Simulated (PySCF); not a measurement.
**Pentanenitrile (C5H9N): geometry, electronic excitations**

Wanted: the electronic excitations of Pentanenitrile (C5H9N) (`CCCCC#N`), by calculation.

Programs: PySCF 2.14.0, with density-fitted response routines of our own. Each step states its level of theory. These are calculated values for one molecule in the gas phase, unless marked as measured. Atoms count from 0, in the outputs and in this text.

**What was measured.**

From NIST CCCBDB Release 22 (SRD 101), experimental dipoles, for the gas: dipole moment 4.12 D.

The runs below are set against these values where they give the same quantity.

### 1 Starting geometry

15 atoms, charge 0, multiplicity 1; geometry from: MMFF94s. The atoms were then displaced at random by about 0.03 Å, so the start is not that level's minimum.

Bonds of the start (Å): C0–C1 1.43, C1–C2 1.49, C2–C3 1.65, C3–C4 1.36, C4–N5 1.18, C0–H6 1.17, C0–H7 1.09, C0–H8 1.14, C1–H9 1.06, C1–H10 1.10, C2–H11 1.14, C2–H12 1.13, C3–H13 1.06, C3–H14 1.15.

### 2 Geometry optimisation at PBE0-D3(BJ)/def2-SVP

The job: settings as JSON, then the geometry in Å.

```
{"job": {"xc": "PBE0", "basis": "def2-SVP", "d3": "d3bj", "grid": 1, "shake": 0.03, "kind": "geom"}, "charge": 0, "multiplicity": 1}
C     -2.109850     0.288980     0.231260
C     -0.929690    -0.355970    -0.263850
C      0.280230     0.241020     0.362380
C      1.703360    -0.459320    -0.103070
C      2.795700     0.085800     0.499910
N      3.741820     0.570820     1.016400
H     -2.113320     1.424180    -0.034080
H     -3.008510    -0.056120    -0.270630
H     -2.292100     0.289660     1.361430
H     -0.852270    -0.266240    -1.318200
H     -1.014540    -1.418110     0.009100
H      0.281060     0.173120     1.500660
H      0.322230     1.348690     0.124050
H      1.635010    -0.376390    -1.161550
H      1.528110    -1.566230     0.147760
```

On the command line:

```bash
OMP_NUM_THREADS=1 python probes_run.py task.json out
```

This one command runs all jobs of the session in turn.

Log:

```text
step   0  E = -250.18117588  max force = 0.118252
step   1  E = -250.20924205  max force = 0.029052
step   2  E = -250.21310839  max force = 0.005837
step   3  E = -250.21366841  max force = 0.004286
step   4  E = -250.21379452  max force = 0.001383
step   5  E = -250.21384442  max force = 0.000727
step   6  E = -250.21384718  max force = 0.000293
optimisation converged
```

Run time: 36 s. Hardware: 1 thread of Arm Neoverse V2, shared host; peak memory 0.53 GiB.

Relaxation path:

| step | energy from step 0 (eV) | largest force component (eV/Å) |
| --- | --- | --- |
| 0 | 0.0000 | 6.0808 |
| 1 | -0.7637 | 1.4939 |
| 2 | -0.8689 | 0.3002 |
| 3 | -0.8842 | 0.2204 |
| 4 | -0.8876 | 0.0711 |
| 5 | -0.8890 | 0.0374 |
| 6 | -0.8890 | 0.0151 |

Distances of close pairs at the start and the end, largest changes first:

| bond | before (Å) | after (Å) | change (Å) |
| --- | --- | --- | --- |
| C2–C3 | 1.653 | 1.530 | -0.123 |
| C3–C4 | 1.362 | 1.458 | +0.096 |
| C0–C1 | 1.433 | 1.519 | +0.086 |
| C0–H6 | 1.166 | 1.102 | -0.064 |
| C3–H14 | 1.148 | 1.103 | -0.045 |
| C1–H9 | 1.061 | 1.105 | +0.044 |
| C0–H8 | 1.145 | 1.102 | -0.043 |
| C3–H13 | 1.064 | 1.103 | +0.039 |

The next job starts from the end point, and lists it.

| at the end point | value |
| --- | --- |
| point group (found at 0.08 Å tolerance) | Cs |
| rotational constants (GHz, main isotopes) | 15.326, 1.329, 1.262 |
| dipole moment (D) | 4.13 |

### 3 Excited states and response: PBE0/6-31+G*

The job: settings as JSON, then the geometry in Å.

```
{"job": {"kind": "uv", "xc": "PBE0", "basis": "6-31+G*"}, "charge": 0, "multiplicity": 1}
C     -2.183909     0.382980     0.296311
C     -0.937159    -0.321445    -0.211450
C      0.346745     0.239011     0.383133
C      1.591914    -0.478006    -0.141708
C      2.832728     0.043941     0.417853
N      3.805734     0.473411     0.873929
H     -2.158736     1.459170     0.061742
H     -3.095695    -0.034833    -0.155676
H     -2.280553     0.286939     1.389513
H     -0.889364    -0.248922    -1.312570
H     -1.000179    -1.400895     0.013724
H      0.319120     0.157849     1.482649
H      0.426958     1.315680     0.158212
H      1.649547    -0.395003    -1.240078
H      1.540090    -1.555985     0.085985
```

With the program's defaults for keys left out, this is: TDDFT PBE0/6-31+G*, vertical, gas phase, core orbitals frozen in the response.

Log:

```text
coarse grid: 12072 points
cycle   1  E = -250.3835496958  dE =  4.806e-01  |g| = 4.718e-01  |ddm| = 4.380e+00
cycle   2  E = -250.2491048328  dE =  1.344e-01  |g| = 9.143e-01  |ddm| = 2.250e+00
cycle   3  E = -250.4374669674  dE = -1.884e-01  |g| = 1.533e-01  |ddm| = 1.329e+00
cycle   4  E = -250.4430115416  dE = -5.545e-03  |g| = 3.490e-02  |ddm| = 3.695e-01
cycle   5  E = -250.4432901521  dE = -2.786e-04  |g| = 8.311e-03  |ddm| = 8.061e-02
cycle   6  E = -250.4433089176  dE = -1.877e-05  |g| = 1.225e-03  |ddm| = 2.269e-02
cycle   7  E = -250.4433092363  dE = -3.188e-07  |g| = 4.184e-04  |ddm| = 2.572e-03
final grid: 115384 points
cycle   8  E = -250.3900204278  dE = -2.766e-05  |g| = 7.481e-03  |ddm| = 9.536e-02
cycle   9  E = -250.3900182670  dE =  2.161e-06  |g| = 8.150e-03  |ddm| = 3.833e-02
cycle  10  E = -250.3900358588  dE = -1.759e-05  |g| = 5.520e-04  |ddm| = 2.129e-02
cycle  11  E = -250.3900359408  dE = -8.198e-08  |g| = 1.041e-04  |ddm| = 1.576e-03
cycle  12  E = -250.3900359424  dE = -1.609e-09  |g| = 7.298e-05  |ddm| = 2.749e-04
cycle  13  E = -250.3900359434  dE = -9.713e-10  |g| = 3.234e-05  |ddm| = 9.574e-05
cycle  14  E = -250.3900359436  dE = -2.249e-10  |g| = 5.988e-06  |ddm| = 4.100e-05
converged SCF energy = -250.3900359436

Static polarisability (au): isotropic 61.498, principal 49.761 54.924 79.810

Singlet excitations
state   eV       nm        f      main configurations
  1   7.6936    161.2   0.00000   H-1->L+4 0.43, H-1->L 0.21, H->L+5 0.16
  2   8.0416    154.2   0.02103   H->L 0.34, H->L+4 0.23, H-1->L+5 0.22
  3   8.0828    153.4   0.00048   H->L+5 0.41, H->L+3 0.24, H-1->L 0.17
  4   8.4047    147.5   0.00771   H->L 0.50, H->L+4 0.21, H->L+1 0.14
  5   8.4137    147.4   0.00781   H-1->L 0.47, H-1->L+4 0.26, H-1->L+1 0.19
  6   8.6894    142.7   0.00436   H-2->L 0.90
  7   8.8880    139.5   0.02853   H->L+1 0.55, H-3->L 0.24
  8   9.0228    137.4   0.01998   H->L+2 0.59, H->L+1 0.16, H-3->L 0.15
  9   9.0596    136.9   0.02441   H-3->L 0.47, H->L+2 0.30
 10   9.0862    136.5   0.03508   H-1->L+1 0.40, H-1->L+2 0.37

Triplet excitations (Tamm-Dancoff, eV): 6.2724 6.8650 6.8743 7.7355
```

Run time: 16 s. Hardware: 1 thread of Arm Neoverse V2, shared host; peak memory 0.58 GiB.

Frontier orbitals and where they lie:

| orbital | eV | atoms |
| --- | --- | --- |
| HOMO−3 | -9.92 | C1 20 %, C2 20 %, N5 14 % |
| HOMO−2 | -9.68 | C1 24 %, H9 13 %, H10 13 % |
| HOMO−1 | -9.25 | N5 48 %, C4 30 %, C3 8 % |
| HOMO | -9.20 | N5 44 %, C4 27 %, C2 10 % |
| LUMO | 0.20 | C3 26 %, C1 20 %, C4 19 % |
| LUMO+1 | 0.57 | C0 36 %, C1 19 %, C2 18 % |
| LUMO+2 | 0.80 | C1 30 %, C2 21 %, C0 19 % |

With each of the 10 states as a Gaussian band of 0.4 eV half-width at 1/e, the curve within the window shown has maxima at 138 nm (ε 4,400) L/(mol cm). Beyond the last state computed it falls off for lack of states. The curve at chosen wavelengths:

nm, ε (L/mol/cm) and a bar:
```
      132       1926 #############
      134       3149 ######################
      135       3689 ##########################
      137       4323 ##############################
      139       4211 #############################
      140       3922 ###########################
      142       3126 ######################
      144       2359 ################
      145       2060 ##############
      147       1662 ############
      149       1466 ##########
      150       1409 ##########
      152       1310 #########
      154       1179 ########
      156        991 #######
      157        881 ######
      159        651 ####
      161        439 ###
      162        348 ##
      164        205 #
      166        111 #
      167         79 #
      169         38 
      171         17 
      172         11 
      174          4
```

Ground-state properties from the same run:

| property | computed | measured |
| --- | --- | --- |
| dipole moment (D) | 4.39 | 4.12 |
| polarisability (Å³) | 9.11 | – |
| HOMO–LUMO gap (eV) | 9.40 | – |
| −ε(HOMO) (eV) | 9.20 | – |

Measured: gas; NIST CCCBDB Release 22 (SRD 101), experimental dipoles.

### 4 Outcome

```
                                quantity                         value
                             point group                            Cs
    rotational constants (main isotopes)         15.33, 1.33, 1.26 GHz
           lowest singlet (PBE0/6-31+G*)   7.69 eV (161 nm), f = 0.000
brightest single state of those computed  state 10, 9.09 eV, f = 0.035
                          lowest triplet                       6.27 eV
```

The start was shaken at random, so part of the energy gained undoes that. Over 6 steps the energy fell by 0.889 eV; of the close pairs, C2–C3 changed most, 1.653 to 1.530 Å. The first singlet state (HOMO−1→LUMO+4 0.43, HOMO−1→LUMO 0.21) lies at 7.69 eV and is dark; of the 10 states computed, the strongest absorption comes from states 9 to 10 together at 9.09 eV (the last computed, so partners may be missing). The lowest triplet lies 1.42 eV below the lowest singlet (triplets in Tamm-Dancoff, singlets in full TDDFT). The dipole moment, 4.39 D, compares with 4.12 D measured (one conformer here).
